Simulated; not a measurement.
# BH₃Cl (doublet): one geometry, many settings at distance Cl1–H2 along a hydrogen transfer = 1.932 Å

What do other methods and options give for BH₃Cl (doublet) at this geometry, and how long do they take?

Program: an electronic-structure code, Gaussian basis. Level of theory: the settings change from run to run. These are calculated values, not measurements.

12 further runs of the same task are left out: 5 for a known fault of the program, 1 for a mislabelled method, 6 that didn't finish.

## 1. What is computed

The geometry derives from fragments relaxed apart (PBE0/def2-TZVP) and kept rigid, so it is no stationary point. A hydrogen atom is moved between rigid fragments.

5 atoms, charge 0, spin multiplicity 2.

Atoms are counted from 1 here; the program's logs count them from 0.

Bond lengths: H2–B3 1.170 Å, B3–H4 1.191 Å, B3–H5 1.191 Å. Angles: H2–B3–H4 115.3°, H2–B3–H5 115.3°, H4–B3–H5 129.4°.

## 2. CCSD on UHF/def2-SVP

Contents of in.yaml:

```yaml
crystal:
  periodic: [false, false, false]
  atoms:
    - {symbol: Cl, position_ang: [-0.867609, 0.000000, 0.000000]}
    - {symbol: H, position_ang: [1.064391, 0.000000, 0.000000]}
    - {symbol: B, position_ang: [2.234391, 0.000000, 0.000000]}
    - {symbol: H, position_ang: [2.743464, 0.000000, 1.077008]}
    - {symbol: H, position_ang: [2.743464, 0.000000, -1.077008]}
basis:
  gaussian: {orbitals: def2-SVP, point_charges: [{charge: 0.50, position_ang: [7.662, -0.595, 0.472]}]}
magnetization: {spin_polarized: true, initial_magnetization: 1}
correlation: {method: ccsd, electrons: outside_noble_gas}
accuracy: high
```

Command:

```bash
$ dft run in.yaml --threads 1 --pin off --events-out ev --progress --plain --max-ram 2393MiB
```

Standard output:

```text
Functional definition: HF
  name "HF"
  cite "Fock, Z. Phys. 61, 126 (1930) doi:10.1007/BF01340294"
  parent pbe
  exchange = exact_x
  correlation = 0
931 factors; integrals over basis functions are off by at most 3.9e-9 eV
mean field evaluation 1: about -13213.7982 eV, gradient 1.1e1 eV
mean field evaluation 2: about -13213.8204 eV, gradient 1.1e1 eV
mean field evaluation 4: about -13215.7127 eV, gradient 2.5e0 eV
mean field evaluation 8: about -13215.8939 eV, gradient 1.3e-1 eV
mean field evaluation 16: about -13215.8943 eV, gradient 2.5e-8 eV
mean field evaluation 32: about -13215.4329 eV, gradient 4.7e0 eV
mean field evaluation 64: about -13215.8903 eV, gradient 4.0e-1 eV
mean field evaluation 96: about -13215.2765 eV, gradient 6.2e-4 eV
mean field evaluation 128: about -13205.5466 eV, gradient 7.0e-3 eV
mean field evaluation 160: about -13215.2765 eV, gradient 2.1e-2 eV
mean field evaluation 192: about -13205.7728 eV, gradient 9.6e-1 eV
mean field -13215.89430878 eV, -485.6751577927 hartree, gradient 2.5e-8 eV, S^2 0.759643; 10 other end points of the search recorded, 0 dependent functions left out
determinant -13215.89430878 eV, -485.6751577927 hartree, with singles and doubles -13222.63444170 eV, -485.9228531090 hartree
determinant -13215.28757701 eV, -485.6528608116 hartree, with singles and doubles -13222.00210235 eV, -485.8996150663 hartree
determinant -13215.27647413 eV, -485.6524527881 hartree, with singles and doubles -13221.99242105 eV, -485.8992592854 hartree
6 core orbitals not correlated: weight in the atoms' cores, before any rotation towards them, 1.000 or more for the frozen orbitals, at most 0.000 for the correlated occupied ones
reference -13215.89430878 eV, -485.6751577927 hartree; 7, 6 occupied and 34, 35 virtual orbitals, 931 factors
second order -5.67365749 eV of doubles, -0.00000000 eV of singles
cycle   1  -6.74010041 eV  change    3.3e-5 eV  update   4.7e-4
cycle   2  -6.74014813 eV  change   -4.8e-5 eV  update   2.9e-4
cycle   3  -6.74014792 eV  change    2.1e-7 eV  update   1.8e-4
cycle   4  -6.74014032 eV  change    7.6e-6 eV  update   5.7e-5
cycle   5  -6.74017627 eV  change   -3.6e-5 eV  update   1.9e-5
cycle   6  -6.74019923 eV  change   -2.3e-5 eV  update   6.2e-6
cycle   7  -6.74020138 eV  change   -2.1e-6 eV  update   2.7e-6
cycle   8  -6.74019833 eV  change    3.1e-6 eV  update   1.5e-6
cycle   9  -6.74019751 eV  change    8.1e-7 eV  update   7.8e-7
cycle  10  -6.74019775 eV  change   -2.4e-7 eV  update   6.3e-7
cycle  11  -6.74019816 eV  change   -4.1e-7 eV  update   5.6e-7
cycle  12  -6.74019784 eV  change    3.2e-7 eV  update   4.8e-7
cycle  13  -6.74019789 eV  change   -4.3e-8 eV  update   2.9e-7
cycle  14  -6.74019794 eV  change   -5.2e-8 eV  update   1.3e-7
cycle  15  -6.74019794 eV  change   -2.6e-9 eV  update   5.5e-8
cycle  16  -6.74019795 eV  change   -1.4e-8 eV  update   2.9e-8
cycle  17  -6.74019795 eV  change   6.8e-10 eV  update   1.8e-8
cycle  18  -6.74019771 eV  change    2.4e-7 eV  update   7.5e-8
cycle  19  -6.74019771 eV  change    4.5e-9 eV  update   2.3e-8
cycle  20  -6.74019772 eV  change   -7.0e-9 eV  update   7.5e-9
cycle  21  -6.74019772 eV  change   -1.8e-9 eV  update   3.1e-9
cycle  22  -6.74019772 eV  change   6.6e-10 eV  update   1.5e-9
Total energy: -13222.63450650 eV, -485.9228554902 hartree
```

It took 7 s on 1 thread of Intel Xeon Platinum 8375C at 2.90GHz, shared host.

From the report: ⟨S²⟩ of the determinant 0.760 (pure doublet: 0.75); correlation -6.7402 eV; T1 0.010; largest double amplitude 0.04.

## 3. CCSD(T) on ROHF/def2-SVP

Contents of in.yaml:

```yaml
crystal:
  periodic: [false, false, false]
  atoms:
    - {symbol: Cl, position_ang: [-0.867609, 0.000000, 0.000000]}
    - {symbol: H, position_ang: [1.064391, 0.000000, 0.000000]}
    - {symbol: B, position_ang: [2.234391, 0.000000, 0.000000]}
    - {symbol: H, position_ang: [2.743464, 0.000000, 1.077008]}
    - {symbol: H, position_ang: [2.743464, 0.000000, -1.077008]}
basis:
  gaussian: {orbitals: def2-SVP, point_charges: [{charge: -1.00, position_ang: [7.721, -0.126, -0.779]}]}
magnetization: {spin_polarized: false, initial_magnetization: 1}
correlation: {method: ccsd_t, electrons: all}
```

Same command.

Standard output:

```text
Functional definition: HF
  name "HF"
  cite "Fock, Z. Phys. 61, 126 (1930) doi:10.1007/BF01340294"
  parent pbe
  exchange = exact_x
  correlation = 0
456 factors; integrals over basis functions are off by at most 1.4e-3 eV
mean field evaluation 1: about -13213.4539 eV, gradient 1.5e1 eV
mean field evaluation 2: about -13213.4793 eV, gradient 1.5e1 eV
mean field evaluation 4: about -13215.6109 eV, gradient 3.6e0 eV
mean field evaluation 8: about -13215.8322 eV, gradient 4.8e-1 eV
mean field evaluation 16: about -13213.4577 eV, gradient 1.5e1 eV
mean field evaluation 32: about -13215.7721 eV, gradient 9.9e-1 eV
mean field evaluation 64: about -13215.7114 eV, gradient 6.0e0 eV
mean field evaluation 96: about -13210.0437 eV, gradient 1.7e1 eV
mean field evaluation 128: about -13215.0849 eV, gradient 1.3e-3 eV
mean field evaluation 160: about -13215.0993 eV, gradient 1.8e-3 eV
mean field -13215.83419635 eV, -485.6729487016 hartree, gradient 2.2e-6 eV, S^2 0.750000; 10 other end points of the search recorded, 0 dependent functions left out
mean field evaluation 192: about -13215.4152 eV, gradient 4.9e0 eV
mean field evaluation 224: about -13215.9684 eV, gradient 1.9e-1 eV
determinant -13215.83419635 eV, -485.6729487016 hartree, with singles and doubles -13222.98937532 eV, -485.9358966789 hartree
determinant -13215.09931355 eV, -485.6459422570 hartree, with singles and doubles -13222.18388347 eV, -485.9062953995 hartree
determinant -13215.08492715 eV, -485.6454135665 hartree, with singles and doubles -13222.17084224 eV, -485.9058161430 hartree
reference -13215.83419635 eV, -485.6729487016 hartree; 13, 12 occupied and 34, 35 virtual orbitals, 456 factors
second order -6.05423431 eV of doubles, -0.08556618 eV of singles
cycle   1  -7.15503810 eV  change    1.4e-4 eV  update   4.5e-4
cycle   2  -7.15508863 eV  change   -5.1e-5 eV  update   2.6e-4
cycle   3  -7.15506086 eV  change    2.8e-5 eV  update   1.4e-4
cycle   4  -7.15506848 eV  change   -7.6e-6 eV  update   5.6e-5
cycle   5  -7.15511429 eV  change   -4.6e-5 eV  update   2.0e-5
cycle   6  -7.15513834 eV  change   -2.4e-5 eV  update   6.6e-6
perturbative correction -0.10204375 eV, -0.0037500386 hartree
Total energy: -13223.09137843 eV, -485.9396452242 hartree
```

Wall time 8.5 s (1 thread of Intel Xeon Platinum 8375C at 2.90GHz, shared host).

From the report: correlation -7.2572 eV; T1 0.012; largest double amplitude 0.04.

## 4. CCSDT(Q) on ROHF/6-31G

Changes to in.yaml since step 3:

```diff
@@ -9,4 +9,5 @@
 basis:
-  gaussian: {orbitals: def2-SVP, point_charges: [{charge: -1.00, position_ang: [7.721, -0.126, -0.779]}]}
+  gaussian: {orbitals: 6-31G}
 magnetization: {spin_polarized: false, initial_magnetization: 1}
-correlation: {method: ccsd_t, electrons: all}
+correlation: {method: ccsdt_q, electrons: outside_noble_gas}
+scf: {omitted_lower_state_checks: [cluster_reference]}
```

Launched as before.

Standard output:

```text
Functional definition: HF
  name "HF"
  cite "Fock, Z. Phys. 61, 126 (1930) doi:10.1007/BF01340294"
  parent pbe
  exchange = exact_x
  correlation = 0
these checks for a lower state are left out or cut short: cluster_reference
586 factors; integrals over basis functions are off by at most 1.5e-7 eV
mean field evaluation 1: about -13216.8006 eV, gradient 1.5e1 eV
mean field evaluation 2: about -13216.7976 eV, gradient 1.5e1 eV
mean field evaluation 4: about -13219.1780 eV, gradient 3.8e0 eV
mean field evaluation 8: about -13219.4035 eV, gradient 6.8e-2 eV
mean field evaluation 16: about -13218.7420 eV, gradient 8.3e-3 eV
mean field evaluation 32: about -13218.7230 eV, gradient 1.9e-6 eV
mean field evaluation 64: about -13218.7418 eV, gradient 1.7e-1 eV
mean field -13219.40351766 eV, -485.8041188406 hartree, gradient 3.5e-6 eV, S^2 0.750000; 13 other end points of the search recorded, 0 dependent functions left out
6 core orbitals not correlated: weight in the atoms' cores, before any rotation towards them, 1.000 or more for the frozen orbitals, at most 0.000 for the correlated occupied ones
reference -13219.40351766 eV, -485.8041188406 hartree; 7, 6 occupied and 15, 16 virtual orbitals, 586 factors
second order -2.31284807 eV of doubles, -0.02654566 eV of singles
cycle   1  -2.78433583 eV  change   -4.4e-1 eV  update   5.3e-2
cycle   2  -3.00492010 eV  change   -2.2e-1 eV  update   2.3e-2
cycle   3  -3.02828921 eV  change   -2.3e-2 eV  update   9.9e-3
cycle   4  -3.02944810 eV  change   -1.2e-3 eV  update   4.9e-3
cycle   5  -3.02814552 eV  change    1.3e-3 eV  update   2.1e-3
cycle   6  -3.02792372 eV  change    2.2e-4 eV  update   1.0e-3
cycle   7  -3.02805377 eV  change   -1.3e-4 eV  update   5.8e-4
cycle   8  -3.02818653 eV  change   -1.3e-4 eV  update   3.3e-4
cycle   9  -3.02822412 eV  change   -3.8e-5 eV  update   1.7e-4
cycle  10  -3.02820930 eV  change    1.5e-5 eV  update   7.4e-5
cycle  11  -3.02821255 eV  change   -3.3e-6 eV  update   3.4e-5
cycle  12  -3.02822386 eV  change   -1.1e-5 eV  update   1.5e-5
cycle  13  -3.02822872 eV  change   -4.9e-6 eV  update   6.8e-6
cycle  14  -3.02823447 eV  change   -5.7e-6 eV  update   4.0e-6
cycle  15  -3.02823692 eV  change   -2.5e-6 eV  update   2.3e-6
cycle  16  -3.02823682 eV  change    9.7e-8 eV  update   1.3e-6
cycle  17  -3.02823606 eV  change    7.7e-7 eV  update   7.1e-7
perturbative correction -0.00046945 eV, -0.0000172520 hartree
Total energy: -13222.43222317 eV, -485.9154217152 hartree
Checks for a lower state left out: cluster_reference
```

It took 7 s on 1 thread of Intel Xeon Platinum 8375C at 2.90GHz, shared host.

From the report: correlation -3.0287 eV; T1 0.017; largest double amplitude 0.05.

## 5. CASCI(1,2)/STO-3G

Changes to in.yaml since step 4:

```diff
@@ -9,5 +9,6 @@
 basis:
-  gaussian: {orbitals: 6-31G}
+  gaussian: {orbitals: STO-3G, point_charges: [{charge: -1.00, position_ang: [5.421, 0.891, -0.461]}]}
 magnetization: {spin_polarized: false, initial_magnetization: 1}
-correlation: {method: ccsdt_q, electrons: outside_noble_gas}
-scf: {omitted_lower_state_checks: [cluster_reference]}
+hamiltonian: {pseudopotentials: {relativity: none}}
+correlation: {active_space: {window: {electrons: 1, orbitals: 2}, fixed_orbitals: true}}
+scf: {lower_state_search: off}
```

Same command.

Standard output:

```text
Functional definition: HF
  name "HF"
  cite "Fock, Z. Phys. 61, 126 (1930) doi:10.1007/BF01340294"
  parent pbe
  exchange = exact_x
  correlation = 0
these checks for a lower state are left out or cut short: stability, starts, cluster_reference, orbital_swaps, neighbouring_geometries, increment
193 factors; integrals over basis functions are off by at most 2.8e-5 eV
mean field evaluation 1: about -13073.1546 eV, gradient 1.5e1 eV
mean field evaluation 2: about -13073.1750 eV, gradient 1.5e1 eV
mean field evaluation 4: about -13077.7432 eV, gradient 2.8e0 eV
mean field evaluation 8: about -13077.8072 eV, gradient 1.4e-4 eV
mean field -13077.80722458 eV, -480.6005510473 hartree, gradient 8.9e-7 eV, S^2 0.750000; 0 other end points of the search recorded, 0 dependent functions left out
reference -13077.80722458 eV, -480.6005510473 hartree; 13, 12 occupied and 4, 5 virtual orbitals, 193 factors
state -13077.80722458 eV, -480.6005510473 hartree
Total energy: -13077.80722458 eV, -480.6005510473 hartree
Checks for a lower state left out: stability, starts, cluster_reference, orbital_swaps, neighbouring_geometries, increment
```

Wall time 0.09 s (1 thread of Intel Xeon Platinum 8375C at 2.90GHz, shared host).

From the report: 2 determinants; active occupations 1.00, 0.00. With so small a space the active step adds no correlation: the energy is the mean field's.

## 6. MRCISD+Q(relaxed)(1,3)/6-31G

Contents of in.yaml:

```yaml
crystal:
  periodic: [false, false, false]
  atoms:
    - {symbol: Cl, position_ang: [-0.867609, 0.000000, 0.000000]}
    - {symbol: H, position_ang: [1.064391, 0.000000, 0.000000]}
    - {symbol: B, position_ang: [2.234391, 0.000000, 0.000000]}
    - {symbol: H, position_ang: [2.743464, 0.000000, 1.077008]}
    - {symbol: H, position_ang: [2.743464, 0.000000, -1.077008]}
basis:
  gaussian: {orbitals: 6-31G}
magnetization: {spin_polarized: false, initial_magnetization: 1}
hamiltonian: {pseudopotentials: {relativity: none}}
correlation: {method: fic_mrcisd_q_relaxed, electrons: outside_noble_gas, active_space: {window: {electrons: 1, orbitals: 3}}}
```

Launched as before.

Standard output:

```text
Functional definition: HF
  name "HF"
  cite "Fock, Z. Phys. 61, 126 (1930) doi:10.1007/BF01340294"
  parent pbe
  exchange = exact_x
  correlation = 0
362 factors; integrals over basis functions are off by at most 2.6e-4 eV
mean field evaluation 1: about -13216.8006 eV, gradient 1.5e1 eV
mean field evaluation 2: about -13216.7976 eV, gradient 1.5e1 eV
mean field evaluation 4: about -13219.1780 eV, gradient 3.8e0 eV
mean field evaluation 8: about -13219.4034 eV, gradient 6.8e-2 eV
mean field evaluation 16: about -13218.7419 eV, gradient 8.2e-3 eV
mean field evaluation 32: about -13218.7229 eV, gradient 1.9e-6 eV
mean field evaluation 64: about -13218.7419 eV, gradient 8.2e-3 eV
mean field -13219.40345009 eV, -485.8041163575 hartree, gradient 3.5e-6 eV, S^2 0.750000; 13 other end points of the search recorded, 0 dependent functions left out
reference -13219.40345009 eV, -485.8041163575 hartree; 13, 12 occupied and 15, 16 virtual orbitals, 362 factors
state -13219.40345009 eV, -485.8041163575 hartree
contracted CI cycle   1: correlation 0.00000000 eV, 0.0000000000 hartree, residual 1.26e1 eV
contracted CI cycle   2: correlation -2.74963989 eV, -0.1010474022 hartree, residual 1.81e0 eV
contracted CI cycle   3: correlation -2.83204883 eV, -0.1040758748 hartree, residual 5.23e-1 eV
contracted CI cycle   4: correlation -2.83965541 eV, -0.1043554114 hartree, residual 1.69e-1 eV
contracted CI cycle   5: correlation -2.84080148 eV, -0.1043975289 hartree, residual 8.35e-2 eV
contracted CI cycle   6: correlation -2.84100453 eV, -0.1044049909 hartree, residual 2.65e-2 eV
contracted CI cycle   7: correlation -2.84102738 eV, -0.1044058306 hartree, residual 1.29e-2 eV
contracted CI cycle   8: correlation -2.84103371 eV, -0.1044060632 hartree, residual 5.79e-3 eV
contracted CI cycle   9: correlation -2.84103471 eV, -0.1044060997 hartree, residual 2.01e-3 eV
contracted CI cycle  10: correlation -2.84103479 eV, -0.1044061029 hartree, residual 6.75e-4 eV
state -13219.40345009 eV, -485.8041163575 hartree; corrected -13222.41364113 eV, -485.9147388376 hartree
WARN: 2 active orbitals are nearly empty or full. The corrections depend on them more than the energy does, and are more stable in an active space without them
Total energy: -13222.41364113 eV, -485.9147388376 hartree
```

Wall time 1.6 s (1 thread of Intel Xeon Platinum 8375C at 2.90GHz, shared host).

From the report: 2 determinants; active occupations 1.00, 0.00, 0.00. The report marks this result as in doubt.

## 7. CCSD(T) on UHF/def2-SVP

Contents of in.yaml:

```yaml
crystal:
  periodic: [false, false, false]
  atoms:
    - {symbol: Cl, position_ang: [-0.867609, 0.000000, 0.000000]}
    - {symbol: H, position_ang: [1.064391, 0.000000, 0.000000]}
    - {symbol: B, position_ang: [2.234391, 0.000000, 0.000000]}
    - {symbol: H, position_ang: [2.743464, 0.000000, 1.077008]}
    - {symbol: H, position_ang: [2.743464, 0.000000, -1.077008]}
basis:
  gaussian: {orbitals: def2-SVP}
magnetization: {spin_polarized: true, initial_magnetization: 1}
correlation: {method: ccsd_t, electrons: outside_noble_gas}
```

The command is unchanged.

Standard output:

```text
Functional definition: HF
  name "HF"
  cite "Fock, Z. Phys. 61, 126 (1930) doi:10.1007/BF01340294"
  parent pbe
  exchange = exact_x
  correlation = 0
456 factors; integrals over basis functions are off by at most 1.4e-3 eV
mean field evaluation 1: about -13213.7397 eV, gradient 1.2e1 eV
mean field evaluation 2: about -13213.7664 eV, gradient 1.2e1 eV
mean field evaluation 4: about -13215.6999 eV, gradient 2.6e0 eV
mean field evaluation 8: about -13215.9071 eV, gradient 1.5e-1 eV
mean field evaluation 16: about -13215.3424 eV, gradient 5.8e0 eV
mean field evaluation 32: about -13215.2503 eV, gradient 2.1e-6 eV
mean field evaluation 64: about -13215.4323 eV, gradient 4.6e0 eV
mean field evaluation 96: about -13215.2503 eV, gradient 1.5e-3 eV
mean field evaluation 128: about -13204.1879 eV, gradient 1.6e1 eV
mean field evaluation 160: about -13215.2503 eV, gradient 2.6e-2 eV
mean field evaluation 192: about -13209.8361 eV, gradient 3.1e-2 eV
mean field evaluation 224: about -13213.6226 eV, gradient 1.2e1 eV
mean field evaluation 256: about -13215.9076 eV, gradient 4.6e-4 eV
mean field -13215.90757913 eV, -485.6756454692 hartree, gradient 5.0e-6 eV, S^2 0.760019; 12 other end points of the search recorded, 0 dependent functions left out
determinant -13215.90757913 eV, -485.6756454692 hartree, with singles and doubles -13222.65142723 eV, -485.9234773157 hartree
determinant -13215.25031195 eV, -485.6514913459 hartree, with singles and doubles -13221.96352508 eV, -485.8981973779 hartree
determinant -13215.23822770 eV, -485.6510472578 hartree, with singles and doubles -13221.95281345 eV, -485.8978037327 hartree
6 core orbitals not correlated: weight in the atoms' cores, before any rotation towards them, 1.000 or more for the frozen orbitals, at most 0.000 for the correlated occupied ones
reference -13215.90757913 eV, -485.6756454692 hartree; 7, 6 occupied and 34, 35 virtual orbitals, 456 factors
second order -5.67862827 eV of doubles, -0.00000000 eV of singles
cycle   1  -6.74380997 eV  change    3.8e-5 eV  update   4.7e-4
cycle   2  -6.74386761 eV  change   -5.8e-5 eV  update   2.9e-4
cycle   3  -6.74386128 eV  change    6.3e-6 eV  update   1.7e-4
cycle   4  -6.74385115 eV  change    1.0e-5 eV  update   5.7e-5
cycle   5  -6.74388706 eV  change   -3.6e-5 eV  update   1.8e-5
cycle   6  -6.74391097 eV  change   -2.4e-5 eV  update   5.9e-6
cycle   7  -6.74391259 eV  change   -1.6e-6 eV  update   2.2e-6
perturbative correction -0.09114368 eV, -0.0033494684 hartree
Total energy: -13222.74263540 eV, -485.9268291540 hartree
```

It took 4.3 s on 1 thread of Intel Xeon Platinum 8375C at 2.90GHz, shared host.

From the report: ⟨S²⟩ of the determinant 0.760 (pure doublet: 0.75); correlation -6.8351 eV; T1 0.010; largest double amplitude 0.04.

## 8. CISD/6-31G*

Changes to in.yaml since step 7:

```diff
@@ -9,4 +9,4 @@
 basis:
-  gaussian: {orbitals: def2-SVP}
-magnetization: {spin_polarized: true, initial_magnetization: 1}
-correlation: {method: ccsd_t, electrons: outside_noble_gas}
+  gaussian: {orbitals: "6-31G*"}
+magnetization: {spin_polarized: false, initial_magnetization: 1}
+correlation: {active_space: {ras: {orbitals: [6, 1, 27], electrons: 13, max_holes: 2, max_particles: 2}, fixed_orbitals: true}}
```

Launched as before.

Standard output:

```text
Functional definition: HF
  name "HF"
  cite "Fock, Z. Phys. 61, 126 (1930) doi:10.1007/BF01340294"
  parent pbe
  exchange = exact_x
  correlation = 0
399 factors; integrals over basis functions are off by at most 6.5e-4 eV
mean field evaluation 1: about -13217.1630 eV, gradient 1.6e1 eV
mean field evaluation 2: about -13217.1833 eV, gradient 1.6e1 eV
mean field evaluation 4: about -13219.5874 eV, gradient 3.8e0 eV
mean field evaluation 8: about -13219.8150 eV, gradient 3.6e-1 eV
mean field evaluation 16: about -13219.8162 eV, gradient 1.1e-6 eV
mean field evaluation 32: about -13219.1354 eV, gradient 7.7e-6 eV
mean field evaluation 64: about -13219.1543 eV, gradient 5.5e-2 eV
mean field evaluation 96: about -13219.1544 eV, gradient 1.2e-6 eV
mean field -13219.81621722 eV, -485.8192852697 hartree, gradient 1.1e-6 eV, S^2 0.750000; 13 other end points of the search recorded, 0 dependent functions left out
reference -13219.81621722 eV, -485.8192852697 hartree; 13, 12 occupied and 27, 28 virtual orbitals, 399 factors
state -13225.52970425 eV, -486.0292520451 hartree
Total energy: -13225.52970425 eV, -486.0292520451 hartree
```

Wall time 3.2 s (1 thread of Intel Xeon Platinum 8375C at 2.90GHz, shared host).

From the report: 19,088 determinants.

## 9. The runs in one table

 † marks a result that the program doubts.

```csv
level,correlated,functions,energy (eV),time
CCSD on UHF/def2-SVP (beside a point charge),outside noble gas,47,-13222.6345,7 s
CCSD(T) on ROHF/def2-SVP (beside a point charge),all,47,-13223.0914,8.5 s
CCSDT(Q) on ROHF/6-31G,outside noble gas,28,-13222.4322,7 s
"CASCI(1,2)/STO-3G (beside a point charge)",,17,-13077.8072,0.09 s
"MRCISD+Q(relaxed)(1,3)/6-31G †",outside noble gas,28,-13222.4136,1.6 s
CCSD(T) on UHF/def2-SVP,outside noble gas,47,-13222.7426,4.3 s
CISD/6-31G*,valence,40,-13225.5297,3.2 s
```

## 10. Results

| quantity | value |
| --- | --- |
| runs | 7 |
| quickest | CASCI(1,2)/STO-3G (beside a point charge), 0.09 s |
| slowest | CCSD(T) on ROHF/def2-SVP (beside a point charge), 8.5 s |

What this shows: Total energies in different bases, with other cores or another treatment of relativity can't be set against each other. CCSD(T) on ROHF/def2-SVP (beside a point charge) took 95 times as long as CASCI(1,2)/STO-3G (beside a point charge); the jobs differ in more than the method.
